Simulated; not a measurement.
# Al2F (doublet): correlated methods under varied settings, part 2 of 2

Gaussian basis; the settings change from run to run. The steps go on from the part before.

**7. MRCISD+Q(9,6)/6-31G**

File in.yaml:

```yaml
crystal:
  periodic: [false, false, false]
  atoms:
    - {symbol: Al, position_ang: [0.000000, 0.000000, 2.107800]}
    - {symbol: Al, position_ang: [0.000000, 0.000000, -0.230400]}
    - {symbol: F, position_ang: [0.000000, 0.000000, -1.877400]}
basis:
  gaussian: {orbitals: 6-31G}
magnetization: {spin_polarized: false, initial_magnetization: 1}
correlation: {method: fic_mrcisd_q, electrons: outside_noble_gas, active_space: {window: {electrons: 9, orbitals: 6}}}
accuracy: high
```

Command:

```console
$ dft run in.yaml --threads 1 --pin off --events-out ev --progress --plain --max-ram 2393MiB
```

Log:

```text
Functional definition: HF
  name "HF"
  cite "Fock, Z. Phys. 61, 126 (1930) doi:10.1007/BF01340294"
  parent pbe
  exchange = exact_x
  correlation = 0
683 factors; integrals over basis functions are off by at most 3.7e-9 eV
mean field evaluation 1: about -15867.2753 eV, gradient 3.0e1 eV
mean field evaluation 2: about -15867.3619 eV, gradient 3.0e1 eV
mean field evaluation 4: about -15869.4363 eV, gradient 1.5e0 eV
mean field evaluation 8: about -15869.4838 eV, gradient 2.4e-1 eV
mean field evaluation 16: about -15869.4871 eV, gradient 1.9e-8 eV
mean field evaluation 32: about -15869.4868 eV, gradient 1.4e-1 eV
mean field -15869.48707132 eV, -583.1928931462 hartree, gradient 3.3e-8 eV, S^2 0.750000; 2 other end points of the search recorded, 0 dependent functions left out
reference -15869.48707132 eV, -583.1928931462 hartree; 18, 17 occupied and 17, 18 virtual orbitals, 683 factors
state -15869.92422619 eV, -583.2089582915 hartree
contracted CI cycle   1: correlation 0.00000000 eV, 0.0000000000 hartree, residual 2.02e1 eV
contracted CI cycle   2: correlation -4.09652022 eV, -0.1505443413 hartree, residual 4.59e0 eV
contracted CI cycle   3: correlation -4.44020515 eV, -0.1631745297 hartree, residual 1.61e0 eV
contracted CI cycle   4: correlation -4.48471272 eV, -0.1648101528 hartree, residual 6.35e-1 eV
contracted CI cycle   5: correlation -4.49353831 eV, -0.1651344872 hartree, residual 3.16e-1 eV
contracted CI cycle   6: correlation -4.49553015 eV, -0.1652076859 hartree, residual 1.36e-1 eV
contracted CI cycle   7: correlation -4.49587773 eV, -0.1652204591 hartree, residual 6.39e-2 eV
contracted CI cycle   8: correlation -4.49594462 eV, -0.1652229175 hartree, residual 3.07e-2 eV
contracted CI cycle   9: correlation -4.49595917 eV, -0.1652234520 hartree, residual 1.22e-2 eV
contracted CI cycle  10: correlation -4.49596154 eV, -0.1652235390 hartree, residual 5.32e-3 eV
contracted CI cycle  11: correlation -4.49596206 eV, -0.1652235583 hartree, residual 2.24e-3 eV
contracted CI cycle  12: correlation -4.49596216 eV, -0.1652235621 hartree, residual 1.05e-3 eV
contracted CI cycle  13: correlation -4.49596218 eV, -0.1652235628 hartree, residual 4.63e-4 eV
contracted CI cycle  14: correlation -4.49596219 eV, -0.1652235630 hartree, residual 2.27e-4 eV
contracted CI cycle  15: correlation -4.49596219 eV, -0.1652235630 hartree, residual 1.00e-4 eV
contracted CI cycle  16: correlation -4.49596219 eV, -0.1652235630 hartree, residual 4.09e-5 eV
contracted CI cycle  17: correlation -4.49596219 eV, -0.1652235630 hartree, residual 1.62e-5 eV
contracted CI cycle  18: correlation -4.49596219 eV, -0.1652235630 hartree, residual 7.90e-6 eV
contracted CI cycle  19: correlation -4.49596219 eV, -0.1652235630 hartree, residual 3.75e-6 eV
contracted CI cycle  20: correlation -4.49596219 eV, -0.1652235630 hartree, residual 1.55e-6 eV
state -15869.92422619 eV, -583.2089582915 hartree; corrected -15874.86132585 eV, -583.3903933575 hartree
state -15869.81195407 eV, -583.2048323673 hartree
contracted CI cycle   1: correlation 0.00000000 eV, 0.0000000000 hartree, residual 2.14e1 eV
contracted CI cycle   2: correlation -4.33308608 eV, -0.1592379765 hartree, residual 3.74e0 eV
contracted CI cycle   3: correlation -4.59267609 eV, -0.1687777334 hartree, residual 1.49e0 eV
contracted CI cycle   4: correlation -4.63110653 eV, -0.1701900260 hartree, residual 4.71e-1 eV
contracted CI cycle   5: correlation -4.63596268 eV, -0.1703684863 hartree, residual 1.86e-1 eV
contracted CI cycle   6: correlation -4.63670414 eV, -0.1703957341 hartree, residual 8.97e-2 eV
contracted CI cycle   7: correlation -4.63687794 eV, -0.1704021215 hartree, residual 4.11e-2 eV
contracted CI cycle   8: correlation -4.63691414 eV, -0.1704034517 hartree, residual 1.89e-2 eV
contracted CI cycle   9: correlation -4.63692099 eV, -0.1704037035 hartree, residual 7.91e-3 eV
contracted CI cycle  10: correlation -4.63692207 eV, -0.1704037431 hartree, residual 3.23e-3 eV
contracted CI cycle  11: correlation -4.63692224 eV, -0.1704037495 hartree, residual 1.25e-3 eV
contracted CI cycle  12: correlation -4.63692227 eV, -0.1704037504 hartree, residual 4.72e-4 eV
contracted CI cycle  13: correlation -4.63692227 eV, -0.1704037506 hartree, residual 1.89e-4 eV
contracted CI cycle  14: correlation -4.63692228 eV, -0.1704037506 hartree, residual 7.86e-5 eV
contracted CI cycle  15: correlation -4.63692228 eV, -0.1704037506 hartree, residual 3.78e-5 eV
contracted CI cycle  16: correlation -4.63692228 eV, -0.1704037506 hartree, residual 1.97e-5 eV
contracted CI cycle  17: correlation -4.63692228 eV, -0.1704037506 hartree, residual 1.15e-5 eV
contracted CI cycle  18: correlation -4.63692228 eV, -0.1704037506 hartree, residual 5.22e-6 eV
state -15869.81195407 eV, -583.2048323673 hartree; corrected -15874.86244565 eV, -583.3904345094 hartree
state -15869.81195407 eV, -583.2048323673 hartree; corrected -15874.86244565 eV, -583.3904345094 hartree
state -15869.87294528 eV, -583.2070737529 hartree
contracted CI cycle   1: correlation 0.00000000 eV, 0.0000000000 hartree, residual 2.14e1 eV
contracted CI cycle   2: correlation -4.32926474 eV, -0.1590975448 hartree, residual 3.63e0 eV
contracted CI cycle   3: correlation -4.57101069 eV, -0.1679815446 hartree, residual 1.37e0 eV
contracted CI cycle   4: correlation -4.60002478 eV, -0.1690477925 hartree, residual 3.67e-1 eV
contracted CI cycle   5: correlation -4.60274975 eV, -0.1691479335 hartree, residual 1.22e-1 eV
contracted CI cycle   6: correlation -4.60300894 eV, -0.1691574585 hartree, residual 4.45e-2 eV
contracted CI cycle   7: correlation -4.60304477 eV, -0.1691587752 hartree, residual 1.34e-2 eV
contracted CI cycle   8: correlation -4.60304803 eV, -0.1691588951 hartree, residual 4.53e-3 eV
contracted CI cycle   9: correlation -4.60304842 eV, -0.1691589092 hartree, residual 1.47e-3 eV
contracted CI cycle  10: correlation -4.60304845 eV, -0.1691589106 hartree, residual 4.93e-4 eV
contracted CI cycle  11: correlation -4.60304846 eV, -0.1691589107 hartree, residual 1.44e-4 eV
contracted CI cycle  12: correlation -4.60304846 eV, -0.1691589107 hartree, residual 5.33e-5 eV
contracted CI cycle  13: correlation -4.60304846 eV, -0.1691589107 hartree, residual 2.04e-5 eV
contracted CI cycle  14: correlation -4.60304846 eV, -0.1691589107 hartree, residual 7.68e-6 eV
contracted CI cycle  15: correlation -4.60304846 eV, -0.1691589107 hartree, residual 2.61e-6 eV
contracted CI cycle  16: correlation -4.60304846 eV, -0.1691589107 hartree, residual 9.87e-7 eV
state -15869.87294528 eV, -583.2070737529 hartree; corrected -15874.86788707 eV, -583.3906344780 hartree
state -15869.87294528 eV, -583.2070737529 hartree; corrected -15874.86788707 eV, -583.3906344780 hartree
the orbitals are reached from a further start. From the first start the search ends at -15869.92421692 eV, -583.2089579509 hartree
WARN: 2 active orbitals are nearly empty or full. The corrections depend on them more than the energy does, and are more stable in an active space without them
WARN: the results are in doubt because another end's mean lies 0.051 eV lower, and its corrected mean 0.007 eV higher
Total energy: -15874.86788707 eV, -583.3906344780 hartree
In doubt: another end's mean lies 0.051 eV lower, and its corrected mean 0.007 eV higher
```

It took 22 s on 1 thread of Intel Xeon at 2.50GHz, shared host.

From the report: 22 determinants; active occupations 2.00, 2.00, 2.00, 1.93, 1.00, 0.07. Mind the lines of doubt at the end of the log.

**8. CASSCF(3,6)/cc-pVDZ**

File in.yaml:

```yaml
crystal:
  periodic: [false, false, false]
  atoms:
    - {symbol: Al, position_ang: [0.000000, 0.000000, 2.107800]}
    - {symbol: Al, position_ang: [0.000000, 0.000000, -0.230400]}
    - {symbol: F, position_ang: [0.000000, 0.000000, -1.877400]}
basis:
  gaussian: {orbitals: cc-pVDZ, fitting: {mean_field: def2-universal-jkfit}}
magnetization: {spin_polarized: false, initial_magnetization: 1}
correlation: {active_space: {window: {electrons: 3, orbitals: 6}}}
output: {forces: true}
```

Same command.

Log, cut to the lines that bear on the results:

```text
Functional definition: HF
  name "HF"
  cite "Fock, Z. Phys. 61, 126 (1930) doi:10.1007/BF01340294"
  parent pbe
[...]
333 factors; integrals over basis functions are off by at most 1.9e-1 eV
[...]
mean field -15871.72611171 eV, -583.2751763628 hartree, gradient 3.1e-6 eV, S^2 0.750000; 2 other end points of the search recorded, 0 dependent functions left out
reference -15871.72611171 eV, -583.2751763628 hartree; 18, 17 occupied and 32, 33 virtual orbitals, 333 factors
state -15872.73091154 eV, -583.3121020757 hartree
[...]
Total energy: -15872.73091154 eV, -583.3121020757 hartree
Atom 0 at     0.000000     0.000000     2.107800 Å, force    -0.000000    -0.000000     3.050362 eV/Å
Atom 1 at     0.000000     0.000000    -0.230400 Å, force     0.000000    -0.000000    -1.849103 eV/Å
Atom 2 at     0.000000     0.000000    -1.877400 Å, force    -0.000000     0.000000    -1.201259 eV/Å
Dipole moment:    -0.000000     0.000000     0.053221 e Å
```

It took 10 s on 1 thread of Intel Xeon at 2.50GHz, shared host.

From the report: 90 determinants; active occupations 1.88, 1.00, 0.06, 0.03, 0.02, 0.01.

**9. MP2 on UHF/cc-pVDZ**

File in.yaml:

```yaml
crystal:
  periodic: [false, false, false]
  atoms:
    - {symbol: Al, position_ang: [0.000000, 0.000000, 2.107800]}
    - {symbol: Al, position_ang: [0.000000, 0.000000, -0.230400]}
    - {symbol: F, position_ang: [0.000000, 0.000000, -1.877400]}
basis:
  gaussian: {orbitals: cc-pVDZ}
magnetization: {spin_polarized: true, initial_magnetization: 1}
correlation: {method: mp2, electrons: outside_noble_gas}
```

Launched as before.

Log, cut to the lines that bear on the results:

```text
Functional definition: HF
  name "HF"
  cite "Fock, Z. Phys. 61, 126 (1930) doi:10.1007/BF01340294"
  parent pbe
[...]
491 factors; integrals over basis functions are off by at most 9.2e-4 eV
[...]
mean field -15871.91215828 eV, -583.2820134482 hartree, gradient 1.4e-6 eV, S^2 1.281291; 17 other end points of the search recorded, 0 dependent functions left out
11 core orbitals not correlated: weight in the atoms' cores, before any rotation towards them, 1.000 or more for the frozen orbitals, at most 0.000 for the correlated occupied ones
reference -15871.91215828 eV, -583.2820134482 hartree; 7, 6 occupied and 32, 33 virtual orbitals, 491 factors
second order -7.26082231 eV of doubles, -0.00000000 eV of singles
Total energy: -15879.17298059 eV, -583.5488437467 hartree
```

Wall time 12 s (1 thread of Intel Xeon at 2.50GHz, shared host).

From the report: ⟨S²⟩ of the determinant 1.281 (pure doublet: 0.75). The determinant is far from a pure spin state, so its energy mixes those of several spin states (harmless only where they are near-degenerate, as at dissociation).

**10. HF/cc-pVDZ**

Edit in.yaml of step 9 so:

```diff
@@ -8,3 +8,6 @@
   gaussian: {orbitals: cc-pVDZ}
-magnetization: {spin_polarized: true, initial_magnetization: 1}
-correlation: {method: mp2, electrons: outside_noble_gas}
+magnetization: {spin_polarized: false, initial_magnetization: 1}
+hamiltonian: {xc: hf}
+accuracy: high
+scf: {lower_state_search: light}
+output: {orbitals: {seedname: orbitals}}
```

The command is unchanged.

Log:

```text
Functional definition: HF
  name "HF"
  cite "Fock, Z. Phys. 61, 126 (1930) doi:10.1007/BF01340294"
  parent pbe
  exchange = exact_x
  correlation = 0
961 factors; integrals over basis functions are off by at most 3.3e-9 eV
mean field evaluation 1: about -15869.4449 eV, gradient 3.0e1 eV
mean field evaluation 2: about -15869.4772 eV, gradient 3.0e1 eV
mean field evaluation 4: about -15871.6662 eV, gradient 1.8e0 eV
mean field evaluation 8: about -15871.7234 eV, gradient 3.0e-1 eV
mean field evaluation 16: about -15871.7271 eV, gradient 3.0e-8 eV
mean field -15871.72709474 eV, -583.2752124887 hartree, gradient 3.2e-8 eV, S^2 0.750000; 0 other end points of the search recorded, 0 dependent functions left out
reference -15871.72709474 eV, -583.2752124887 hartree; 18, 17 occupied and 32, 33 virtual orbitals, 961 factors
Total energy: -15871.72709474 eV, -583.2752124887 hartree
```

It took 2.9 s on 1 thread of Intel Xeon at 2.50GHz, shared host.

**11. All runs side by side**

Where basis and cores are those of an earlier UCCSDT(Q)/cc-pVDZ run (-15880.2929 eV), and the state is the same kind, the miss against it is given. † marks a result that the program doubts.

| level | correlated | functions | energy (eV) | from UCCSDT(Q) (meV) | time |
| --- | --- | --- | --- | --- | --- |
| BCCD on UHF/STO-3G † | outside noble gas | 23 | -15673.6482 |  | 3.4 s |
| CISD/6-31G* | outside noble gas | 53 | -15877.8798 |  | 16 s |
| BCCD on ROHF/6-31G | outside noble gas | 35 | -15874.8316 |  | 10 s |
| MRCISD+Q(relaxed)(11,7)/6-31G † | valence | 35 | -15874.9027 |  | 18 s |
| CASSCF(9,5)/6-31G |  | 35 | -15869.4870 |  | 4.2 s |
| MRCISD+Q(9,6)/6-31G † | outside noble gas | 35 | -15874.8679 |  | 22 s |
| CASSCF(3,6)/cc-pVDZ |  | 50 | -15872.7309 | 7562.0 | 10 s |
| MP2 on UHF/cc-pVDZ | outside noble gas | 50 | -15879.1730 | 1120.0 | 12 s |
| HF/cc-pVDZ |  | 50 | -15871.7271 | 8565.8 | 2.9 s |

**12. Results**

What follows sums up all 2 parts.

```
quantity                        value
    runs                            9
quickest            HF/cc-pVDZ, 2.9 s
 slowest  MRCISD+Q(9,6)/6-31G †, 22 s
```

Total energies in different bases, with other cores or another treatment of relativity can't be set against each other. MRCISD+Q(9,6)/6-31G † took 8 times as long as HF/cc-pVDZ; the jobs differ in more than the method. Hartree-Fock, CASSCF and CASCI lack dynamic correlation by design.
